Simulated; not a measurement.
TaSi₂ in space group P6_422 (No. 181; Ta on 3c, Si on 6i), r²SCAN (plane waves, PAW), all energies at zero smearing, with the estimated change up to a 700 eV cutoff added, with one set of potentials and settings (totals compare only within such a set). Cell of 9 atoms (3 Ta, 6 Si): -33674.034 eV.

| element | reference phase | E (eV/atom) |
|---|---|---|
| Ta | Im-3m, 1 atoms in the cell | -9945.1755 |
| Si | Fd-3m, 2 atoms in the cell | -639.0665 |

Formation energy per atom, worked out: (-33674.034 − 3×(-9945.1755) − 6×(-639.0665))/9 = -0.456 eV/atom (-44 kJ per mol of atoms), at 0 K, without zero-point energy or fitted corrections.

Measured, for comparison: ΔH_f (eV/atom) -0.48 [room temperature; 298 K; as given in Amanda Wang, Ryan Kingsbury, Matthew McDermott et al., Scientific Reports (2021), doi:10.1038/s41598-021-94550-5] against -0.46. The calculation is for a static lattice.

The workflow started from a Materials Project entry (that database holds measured and hypothetical structures alike); the Crystallography Open Database files this formula in space group No. 181, but the cells were not matched. Its standing as an ambient phase is unchecked. The cell was relaxed with r²SCAN under the symmetry of its start; its stability against distortions is not shown here. The run is not spin-polarised. The references are the lowest solids computed at this level, not always the standard phases. Spin–orbit coupling is left out wherever it is not named.

Potentials: the earlier of the program's two PAW sets. The files were generated under PBE; for other functionals the program regenerates the frozen cores, and for LDA and PBEsol the local potential too.
